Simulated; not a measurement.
In plane-wave PAW PBEsol, Pt in the fcc (Cu type) structure (Fm-3m) relaxes to a = 3.918 Å. Pt has 12 nearest neighbours from 2.77 Å (cuboctahedral).

Electronic character: metallic (no gap). Gap from PBEsol with spin–orbit coupling: none (metallic).

An equation-of-state fit gives a bulk modulus of 2870 kbar. The relaxed-ion elastic constants in GPa are C11 = 360, C12 = 252, C44 = 88.0. The elastic constants imply a Debye temperature near 250 K.

Measured, for comparison: a (Å) 3.913 [static lattice; 0 K; as given in Daniel Mejia-Rodriguez, S. B. Trickey, Physical review. B. (2018), arXiv:1807.09216] against 3.918; B₀ (GPa) 289 [static lattice; 0 K; as given in H. Levämäki, M. P. J. Punkkinen, K. Kokko et al., Physical Review B (2014), arXiv:1402.3671] against 287; C11 (GPa) 358 [0 K or low temperature; 0 K; as given in Changle Li, Song Lu, Levente Vitos, Scripta Materialia (2021), arXiv:2102.01972] against 360. The calculation is for a static lattice.

Symmetry was held in the PBEsol relaxation. No spin polarisation was allowed. As this level gives no gap, shear constants depend on the k-mesh and smearing (Fermi–Dirac, 0.1 eV here). On the denser mesh and wider smearing of the elastic run this cell carries a stress of 0.4 GPa. Scalar-relativistic: spin–orbit coupling is off unless named, which matters more the heavier the elements.

Potentials: the earlier of the program's two PAW sets. The files were generated under PBE; for other functionals the program regenerates the frozen cores, and for LDA and PBEsol the local potential too.
